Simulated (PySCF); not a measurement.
CHCl3, triplet, at the geometry of the source list (a higher spin typed on purpose: for a closed-shell molecule this is an excited state), with bond 5-2 at 1.3 times its length; B3LYP/3-21G (PySCF).

Here is a job for PySCF.
```python
from pyscf import gto, scf, dft

mol = gto.M(
    atom='''
Cl   -0.80000000    1.48110000   -0.43510000
C     0.00290000    0.00110000    0.11580000
Cl   -0.90250000   -1.42970000   -0.40560000
Cl    1.66890000   -0.06370000   -0.48340000
H     0.03891000    0.01423000    1.53618000
''',
    basis='3-21g',
    spin=2,
    verbose=4,
)

mf = dft.UKS(mol)
mf.xc = 'b3lyp'
mf.diis_space = 4
mf.kernel()
mf.analyze()
```

Task: What does PySCF print? Leave out banner, timings and long lists.

Result: 
```
PySCF version 2.14.0

[INPUT] verbose = 4
[INPUT] num. atoms = 5
[INPUT] num. electrons = 58
[INPUT] charge = 0
[INPUT] spin (= nelec alpha-beta = 2S) = 2
[INPUT] symmetry False subgroup None
[INPUT] Mole.unit = angstrom
[INPUT] Symbol           X                Y                Z      unit          X                Y                Z       unit  Magmom
[...]
nuclear repulsion = 261.541771689871
number of shells = 28
number of NR pGTOs = 99
number of NR cGTOs = 50
basis = 3-21g
ecp = {}

******** <class 'pyscf.dft.uks.UKS'> ********
method = UKS
initial guess = minao
damping factor = 0
level_shift factor = 0
DIIS = <class 'pyscf.scf.diis.CDIIS'>
diis_start_cycle = 1
diis_space = 4
diis_damp = 0
SCF conv_tol = 1e-09
SCF conv_tol_grad = None
SCF max_cycles = 50
direct_scf = True
direct_scf_tol = 1e-13
number electrons alpha = 30  beta = 28
XC library pyscf.dft.libxc version 7.1.2
    S. Lehtola, C. Steigemann, M. J. T. Oliveira, and M. A. L. Marques,  SoftwareX 7, 1–5 (2018)
XC functionals = b3lyp
    P. J. Stephens, F. J. Devlin, C. F. Chabalowski, and M. J. Frisch,  J. Phys. Chem. 98, 11623 (1994)
radial grids:
    Treutler-Ahlrichs [JCP 102, 346 (1995); DOI:10.1063/1.469408] (M4) radial grids

becke partition: Becke, JCP 88, 2547 (1988); DOI:10.1063/1.454033
pruning grids: <function nwchem_prune>
grids dens level: 3
symmetrized grids: False
atomic radii adjust function: <function treutler_atomic_radii_adjust>
small_rho_cutoff = 0
Set gradient conv threshold to 3.16228e-05
tot grids = 80568
init E= -1411.86402535015

cycle= 1 E= -1412.11522389319  delta_E= -0.251  |g|= 0.347  |ddm|= 4.73

cycle= 2 E= -1411.86388866091  delta_E= 0.251  |g|= 0.772  |ddm|=  3.2

cycle= 3 E= -1412.2004692667  delta_E= -0.337  |g|= 0.0397  |ddm|=  1.9

cycle= 4 E= -1412.20161806212  delta_E= -0.00115  |g|= 0.00838  |ddm|= 0.144

cycle= 5 E= -1412.20170395174  delta_E= -8.59e-05  |g|= 0.00492  |ddm|= 0.0958

cycle= 6 E= -1412.20173171419  delta_E= -2.78e-05  |g|= 0.00146  |ddm|= 0.0128

cycle= 7 E= -1412.2017356463  delta_E= -3.93e-06  |g|= 0.00165  |ddm|= 0.0162

cycle= 8 E= -1412.20173742864  delta_E= -1.78e-06  |g|= 0.00128  |ddm|= 0.00786

cycle= 9 E= -1412.20173857041  delta_E= -1.14e-06  |g|= 0.000551  |ddm|= 0.0066

cycle= 10 E= -1412.20173924871  delta_E= -6.78e-07  |g|= 0.000289  |ddm|= 0.00698

cycle= 11 E= -1412.20173927988  delta_E= -3.12e-08  |g|= 0.000155  |ddm|= 0.000864

cycle= 12 E= -1412.20173934479  delta_E= -6.49e-08  |g|= 0.000113  |ddm|= 0.00241

cycle= 13 E= -1412.20173936022  delta_E= -1.54e-08  |g|= 8.9e-05  |ddm|= 0.00115

cycle= 14 E= -1412.20173936174  delta_E= -1.51e-09  |g|= 7.54e-05  |ddm|= 0.000406

cycle= 15 E= -1412.20173937017  delta_E= -8.43e-09  |g|= 1.09e-05  |ddm|= 0.00114

cycle= 16 E= -1412.20173937042  delta_E= -2.56e-10  |g|= 5.38e-06  |ddm|= 0.000307

Extra cycle  E= -1412.20173937044  delta_E= -1.5e-11  |g|= 4.59e-06  |ddm|= 1.92e-05
converged SCF energy = -1412.20173937044  <S^2> = 2.003428  2S+1 = 3.0022845
**** SCF Summaries ****
Total Energy =                       -1412.201739370435916
Nuclear Repulsion Energy =             261.541771689870643
One-electron Energy =                -2470.215878401810187
Two-electron Energy =                  796.472367341503627
Two-electron Coulomb Energy =          886.821001462614390
DFT Exchange-Correlation Energy =      -90.348634121110791
**** MO energy ****
                             alpha | beta                alpha | beta
[...]
To work with the spin densities directly, `use mulliken_meta_spin()` only printing them here.

 ** Mulliken spin pop alpha/beta on meta-lowdin orthogonal AOs **
 ** Mulliken Spin Density (per AO)  **
spin_pop of  0 Cl 1s        0.00000
spin_pop of  0 Cl 2s       -0.00000
spin_pop of  0 Cl 3s        0.00720
spin_pop of  0 Cl 4s        0.00224
spin_pop of  0 Cl 2px       0.00000
spin_pop of  0 Cl 2py       0.00001
spin_pop of  0 Cl 2pz       0.00002
spin_pop of  0 Cl 3px       0.02165
spin_pop of  0 Cl 3py       0.07564
spin_pop of  0 Cl 3pz       0.22963
spin_pop of  0 Cl 4px       0.00098
spin_pop of  0 Cl 4py       0.00320
spin_pop of  0 Cl 4pz       0.00102
spin_pop of  1 C 1s        0.00000
spin_pop of  1 C 2s        0.37131
spin_pop of  1 C 3s        0.01035
spin_pop of  1 C 2px      -0.00536
spin_pop of  1 C 2py      -0.00539
spin_pop of  1 C 2pz       0.06736
spin_pop of  1 C 3px       0.00024
spin_pop of  1 C 3py       0.00024
spin_pop of  1 C 3pz      -0.00006
spin_pop of  2 Cl 1s        0.00000
spin_pop of  2 Cl 2s       -0.00000
spin_pop of  2 Cl 3s        0.00721
spin_pop of  2 Cl 4s        0.00224
spin_pop of  2 Cl 2px       0.00000
spin_pop of  2 Cl 2py       0.00001
spin_pop of  2 Cl 2pz       0.00002
spin_pop of  2 Cl 3px       0.02790
spin_pop of  2 Cl 3py       0.07107
spin_pop of  2 Cl 3pz       0.22807
spin_pop of  2 Cl 4px       0.00123
spin_pop of  2 Cl 4py       0.00301
spin_pop of  2 Cl 4pz       0.00096
spin_pop of  3 Cl 1s        0.00000
spin_pop of  3 Cl 2s       -0.00000
spin_pop of  3 Cl 3s        0.00721
spin_pop of  3 Cl 4s        0.00224
spin_pop of  3 Cl 2px       0.00001
spin_pop of  3 Cl 2py      -0.00000
spin_pop of  3 Cl 2pz       0.00002
spin_pop of  3 Cl 3px       0.09600
spin_pop of  3 Cl 3py      -0.00149
spin_pop of  3 Cl 3pz       0.23254
spin_pop of  3 Cl 4px       0.00404
spin_pop of  3 Cl 4py       0.00004
spin_pop of  3 Cl 4pz       0.00112
spin_pop of  4 H 1s        0.51830
spin_pop of  4 H 2s        0.01798
 ** Mulliken Spin Density (per atom)  **
spin density of  0 Cl =      0.34158
spin density of  1 C =      0.43869
spin density of  2 Cl =      0.34172
spin density of  3 Cl =      0.34173
spin density of  4 H =      0.53628
 ** Mulliken pop alpha/beta on meta-lowdin orthogonal AOs **
 ** Mulliken pop       alpha | beta **
In total            30.00000 | 28.00000
 ** Mulliken atomic charges   ( Nelec_alpha | Nelec_beta ) **
charge of  0Cl =      0.04155  (     8.65002      8.30844 )
charge of  1C =     -0.22587  (     3.33228      2.89359 )
charge of  2Cl =      0.04150  (     8.65011      8.30839 )
charge of  3Cl =      0.04150  (     8.65011      8.30838 )
charge of  4H =      0.10133  (     0.71748      0.18119 )
Dipole moment(X, Y, Z, Debye):  0.00944,  0.00392,  0.37957
```
